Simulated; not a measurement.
Wurtzite BeO was calculated with PBE (plane waves, PAW).

Settings: plane-wave cutoff 520 eV, 18×18×8 k mesh (along the axes of the cell as run), Fermi–Dirac smearing 0.01 eV, scalar-relativistic PAW data made under PBE.

Shape and atoms are relaxed at each volume.

The direct gap at Γ against volume; x = 100 ln(V/7.012 Å³). One gap is withheld.

```json
[
 {"V (Å³/atom)": "6.732", "x": "-4.08", "gap (eV)": "7.879"},
 {"V (Å³/atom)": "6.872", "x": "-2.02", "gap (eV)": "7.662"},
 {"V (Å³/atom)": "7.012", "x": "0.00", "gap (eV)": "7.454"},
 {"V (Å³/atom)": "7.153", "x": "1.99", "gap (eV)": "7.253"},
 {"V (Å³/atom)": "7.293", "x": "3.93", "gap (eV)": "?"}
]
```

Question: Fit a straight line to the rows shown, give the volume deformation potential and predict the withheld gap.

Answer: Means of the 4 rows: x̄ = -1.027, ȳ = 7.5620 eV. Σ(x − x̄)(y − ȳ) = -2.1103 and Σ(x − x̄)² = 20.464, so the slope is -0.1031 eV per unit of x, and dE_g/d ln V = -10.3 eV. At x = 3.93: 7.5620 + (-0.1031) × (3.93 − (-1.027)) = 7.051 eV. The run gives 7.056 eV, 0.005 eV above the line.

Measured, for comparison: band gap 11.29 eV (zero-point renormalisation of 699 meV (computed, non-adiabatic AHC, without the lattice-expansion part) added back; as tabulated in Miglio et al. (2020), arXiv:2011.12765). Computed less measured: band gap -3.84 eV.
